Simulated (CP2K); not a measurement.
**CH4O (methanol) at MP2/def2-TZVP**

Aim: the vertical ionisation energy of CH4O (methanol) at MP2/def2-TZVP, from 2 runs. 

The calculation is run with CP2K 2026.2.

2 further runs of the same task are left out: 1 that didn't finish, 1 set aside as unsound or not needed.

**What was measured.**

NIST CCCBDB quotes, for the gas: vertical ionisation energy 10.96 eV.

The runs below are set against these values where they give the same quantity.

## (1) The system as given

CH4O has 6 atoms, charge 0, and is taken as a singlet. SMILES: `CO`. Geometry: relaxed at PBE0-D4/def2-TZVP.

Bond lengths: C1–O2 1.409 Å, C1–H3 1.090 Å, C1–H4 1.097 Å, C1–H5 1.097 Å, O2–H6 0.959 Å. Angles: C1–O2–H6 108.5°, O2–C1–H3 107.0°, O2–C1–H4 112.4°, O2–C1–H5 112.4°, H3–C1–H4 108.1°, H3–C1–H5 108.1°, H4–C1–H5 108.6°.

## (2) A single-point energy at MP2/def2-TZVP

The input, molecule.inp:

```
&GLOBAL
  PROJECT_NAME molecule
  RUN_TYPE ENERGY
  PRINT_LEVEL MEDIUM
&END GLOBAL

&FORCE_EVAL
  METHOD QS
  &DFT
    BASIS_SET_FILE_NAME ./def2_tzvp.basis
    POTENTIAL_FILE_NAME POTENTIAL
    &QS
      METHOD GAPW
      EPS_DEFAULT 1.0E-10
    &END QS
    &MGRID
      CUTOFF 280
      REL_CUTOFF 50
      NGRIDS 4
    &END MGRID
    &POISSON
      PERIODIC NONE
      POISSON_SOLVER MULTIPOLE
    &END POISSON
    &SCF
      SCF_GUESS ATOMIC
      EPS_SCF 1.0E-07
      MAX_SCF 150
      ADDED_MOS 3
      &DIAGONALIZATION
        ALGORITHM STANDARD
      &END DIAGONALIZATION
      &MIXING
        METHOD DIRECT_P_MIXING
        ALPHA 0.4
      &END MIXING
    &END SCF
    &XC
      &XC_FUNCTIONAL NONE
      &END XC_FUNCTIONAL
      &HF
        FRACTION 1
        &SCREENING
          EPS_SCHWARZ 1.0E-10
        &END SCREENING
        &MEMORY
          MAX_MEMORY 1050
        &END MEMORY
      &END HF
      &WF_CORRELATION
        &MP2
          METHOD DIRECT_CANONICAL
        &END MP2
        MEMORY 900
      &END WF_CORRELATION
    &END XC
    &PRINT
      &MOMENTS
        PERIODIC F
        REFERENCE COM
        MAX_MOMENT 1
      &END MOMENTS
      &MO ON
        ENERGIES T
        OCCUPATION_NUMBERS T
        NDIGITS 6
        &EACH
          QS_SCF 0
        &END EACH
        ADD_LAST NUMERIC
      &END MO
      &LOWDIN ON
      &END LOWDIN
      &HIRSHFELD OFF
      &END HIRSHFELD
    &END PRINT
  &END DFT
  &SUBSYS
    &CELL
      ABC 8.7 9 9.2
      PERIODIC NONE
    &END CELL
    &COORD
      UNIT bohr
      C     -0.1670518    -0.3919292    -0.5209975
      O     -0.3118048     0.5980983     1.9466069
      H     -1.6340462    -1.8300108    -0.6820022
      H      1.6606913    -1.2918168    -0.9055568
      H     -0.5153283     1.0476642    -1.9717402
      H      0.9677287     1.8679943     2.1336898
    &END COORD
    &TOPOLOGY
      &CENTER_COORDINATES
      &END CENTER_COORDINATES
    &END TOPOLOGY
    &KIND C
      BASIS_SET def2-TZVP
      POTENTIAL ALL
      LEBEDEV_GRID 194
      RADIAL_GRID 100
    &END KIND
    &KIND O
      BASIS_SET def2-TZVP
      POTENTIAL ALL
      LEBEDEV_GRID 194
      RADIAL_GRID 100
    &END KIND
    &KIND H
      BASIS_SET def2-TZVP
      POTENTIAL ALL
      LEBEDEV_GRID 194
      RADIAL_GRID 100
    &END KIND
  &END SUBSYS
&END FORCE_EVAL
```

Started as:

```sh
$ OMP_NUM_THREADS=1 cp2k.psmp -i molecule.inp -o molecule.out
```

Output:

```text
CP2K| version string:                                       CP2K version 2026.2
[...]
 GLOBAL| Method name                                                        CP2K
[...]
 GLOBAL| Run type                                                         ENERGY
[...]
 DFT| Spin restricted Kohn-Sham (RKS) calculation                            RKS
 DFT| Multiplicity                                                             1
[...]
 DFT| Charge                                                                   0
[...]
 QS| Method:                                                                GAPW
[...]
 QS| Density cutoff [a.u.]:                                                140.0
[...]
 QS| Relative density cutoff [a.u.]:                                        25.0
[...]
                             - Atoms:                                          6
[...]
                             - Spherical basis functions:                     86
[...]
 Number of electrons:                                                         18
[...]
     1 P_Mix/Diag. 0.40E+00    3.9     0.28319195      -115.4538976915 -1.15E+02
[...]
    15 DIIS/Diag.  0.32E-06    0.4     0.00000005      -115.0923022140 -6.68E-13
  *** SCF run converged in    15 steps ***
[...]
  Overlap energy of the core charge distribution:               0.00000239118670
  Self energy of the core charge distribution:               -107.66476268239731
  Core Hamiltonian energy:                                    -11.76046685373093
  Hartree energy:                                              32.23191046955641
  Exchange-correlation energy:                                  0.00000000000000
  Hartree-Fock Exchange energy:                               -14.86101583868811
[...]
                     Mulliken Population Analysis
 #  Atom  Element  Kind  Atomic population                           Net charge
       1     C        1          6.070044                             -0.070044
       2     O        2          8.540761                             -0.540761
       3     H        3          0.894039                              0.105961
       4     H        3          0.910925                              0.089075
       5     H        3          0.910509                              0.089491
       6     H        3          0.673722                              0.326278
 # Total charge                             18.000000                 -0.000000
[...]
  Dipole moment [Debye]
    X=  0.1200428E+01 Y=  0.5400497E+00 Z= -0.1251782E+01  Total=      1.8164911
[...]
 ENERGY| Total FORCE_EVAL ( QS ) energy [hartree]           -115.543845393873426
[...]
```

Run time: 12 s. Hardware: 1 thread of Arm Neoverse V1, shared host; peak memory 0.46 GiB.

## (3) The doublet cation, same level

The input, calc.inp:

```
&GLOBAL
   PROJECT calc
   RUN_TYPE ENERGY
   PRINT_LEVEL MEDIUM
&END GLOBAL

&FORCE_EVAL
   METHOD Quickstep
   &DFT
      BASIS_SET_FILE_NAME ./def2_tzvp.basis
      POTENTIAL_FILE_NAME POTENTIAL
      CHARGE 1
      MULTIPLICITY 2
      SPIN_POLARIZED T
      &QS
         METHOD GAPW
         EPS_DEFAULT 1.0E-10
      &END QS
      # plane-wave cutoff in Ry
      &MGRID
         CUTOFF 280
         REL_CUTOFF 50
         NGRIDS 4
      &END MGRID
      # cluster boundary conditions
      &POISSON
         PERIODIC NONE
         POISSON_SOLVER MULTIPOLE
      &END POISSON
      # self-consistent field
      &SCF
         SCF_GUESS ATOMIC
         EPS_SCF 1.0E-07
         MAX_SCF 80
         ADDED_MOS 5
         &DIAGONALIZATION
            ALGORITHM STANDARD
         &END DIAGONALIZATION
         &MIXING
            METHOD DIRECT_P_MIXING
            ALPHA 0.4
         &END MIXING
      &END SCF
      # functional
      &XC
         &XC_FUNCTIONAL NONE
         &END XC_FUNCTIONAL
         &HF
            FRACTION 1
            &SCREENING
               EPS_SCHWARZ 1.0E-10
            &END SCREENING
            &MEMORY
               MAX_MEMORY 1050
            &END MEMORY
         &END HF
         &WF_CORRELATION
            &MP2
               METHOD DIRECT_CANONICAL
            &END MP2
            MEMORY 900
         &END WF_CORRELATION
      &END XC
      &PRINT
         &MOMENTS
            PERIODIC F
            REFERENCE COM
            MAX_MOMENT 1
         &END MOMENTS
         &MO ON
            ENERGIES T
            OCCUPATION_NUMBERS T
            NDIGITS 6
            &EACH
               QS_SCF 0
            &END EACH
            ADD_LAST NUMERIC
         &END MO
         &LOWDIN ON
         &END LOWDIN
         &HIRSHFELD OFF
         &END HIRSHFELD
      &END PRINT
   &END DFT
   # structure
   &SUBSYS
      # box in angstrom
      &CELL
         ABC 8.7 9 9.2
         PERIODIC NONE
      &END CELL
      &COORD
         C     -0.088400    -0.207400    -0.275700
         O     -0.165000     0.316500     1.030100
         H     -0.864700    -0.968400    -0.360900
         H      0.878800    -0.683600    -0.479200
         H     -0.272700     0.554400    -1.043400
         H      0.512100     0.988500     1.129100
      &END COORD
      &TOPOLOGY
         &CENTER_COORDINATES
         &END CENTER_COORDINATES
      &END TOPOLOGY
      &KIND C
         BASIS_SET def2-TZVP
         POTENTIAL ALL
         LEBEDEV_GRID 194
         RADIAL_GRID 100
      &END KIND
      &KIND O
         BASIS_SET def2-TZVP
         POTENTIAL ALL
         LEBEDEV_GRID 194
         RADIAL_GRID 100
      &END KIND
      &KIND H
         BASIS_SET def2-TZVP
         POTENTIAL ALL
         LEBEDEV_GRID 194
         RADIAL_GRID 100
      &END KIND
   &END SUBSYS
&END FORCE_EVAL
```

Started as:

```sh
$ OMP_NUM_THREADS=1 cp2k.psmp -i calc.inp > calc.out 2>&1
```

Output:

```text
CP2K| version string:                                       CP2K version 2026.2
[...]
 GLOBAL| Method name                                                        CP2K
[...]
 GLOBAL| Run type                                                         ENERGY
[...]
 DFT| Spin unrestricted (spin-polarized) Kohn-Sham calculation               UKS
 DFT| Multiplicity                                                             2
[...]
 DFT| Charge                                                                   1
[...]
 QS| Method:                                                                GAPW
[...]
 QS| Density cutoff [a.u.]:                                                140.0
[...]
 QS| Relative density cutoff [a.u.]:                                        25.0
[...]
                             - Atoms:                                          6
[...]
                             - Spherical basis functions:                     86
[...]
 Number of electrons:                                                          9
[...]
     1 P_Mix/Diag. 0.40E+00    4.1     0.13707937      -110.9549470340 -1.11E+02
[...]
    26 DIIS/Diag.  0.16E-06    0.6     0.00000007      -114.7361042358  5.68E-14
  *** SCF run converged in    26 steps ***
[...]
  Overlap energy of the core charge distribution:               0.00000239118664
  Self energy of the core charge distribution:               -107.66476268239731
  Core Hamiltonian energy:                                    -12.15204283655258
  Hartree energy:                                              32.78302104130179
  Exchange-correlation energy:                                  0.00000000000000
  Hartree-Fock Exchange energy:                               -14.56610021781213
[...]
  Ideal and single determinant S**2 :                    0.750000       0.761892
[...]
                     Mulliken Population Analysis
 #  Atom  Element  Kind  Atomic population (alpha,beta) Net charge  Spin moment
       1     C        1         3.053549     3.162355    -0.215904    -0.108806
       2     O        2         4.471395     3.459291     0.069314     1.012104
       3     H        3         0.393854     0.392404     0.213742     0.001449
       4     H        3         0.412547     0.344071     0.243382     0.068475
       5     H        3         0.412602     0.343770     0.243628     0.068833
       6     H        3         0.256054     0.298109     0.445838    -0.042055
 # Total charge and spin        9.000000     8.000000     1.000000     1.000000
[...]
  Dipole moment [Debye]
    X=  0.1477707E+01 Y=  0.1107372E+01 Z= -0.5749362E+00  Total=      1.9340220
[...]
 ENERGY| Total FORCE_EVAL ( QS ) energy [hartree]           -115.128801261672805
[...]
```

Run time: 27 s. Hardware: 1 thread of Arm Neoverse V1, shared host; peak memory 0.49 GiB.

## (4) Summary of results

Level: MP2/def2-TZVP.

| quantity | value |
| --- | --- |
| singlet CH4O: total energy | -115.54385 Eh |
| singlet CH4O: dipole moment (of the density that the program reports) | 1.82 D |
| singlet CH4O: HOMO energy (Hartree–Fock orbitals) | -12.23 eV |
| singlet CH4O: LUMO energy (Hartree–Fock orbitals) | 3.75 eV |
| singlet CH4O: HOMO–LUMO gap (Hartree–Fock orbitals) | 15.97 eV |
| singlet CH4O: correlation energy | -451.5 mEh |
| doublet cation: total energy | -115.12880 Eh |
| doublet cation: HOMO energy (Hartree–Fock orbitals) (highest over α and β) | -22.05 eV |
| doublet cation: LUMO energy (Hartree–Fock orbitals) (lowest over α and β) | -7.28 eV |
| doublet cation: correlation energy | -392.7 mEh |
| doublet cation: ⟨S²⟩ of the reference determinant | 0.762 |
| vertical ionisation energy (to the doublet cation) | 11.294 eV |

In words: The vertical ionisation energy comes to 11.29 eV (1090 kJ/mol). The measured vertical value is 10.96 eV (NIST CCCBDB): this level is 0.33 eV (3 %) too high.
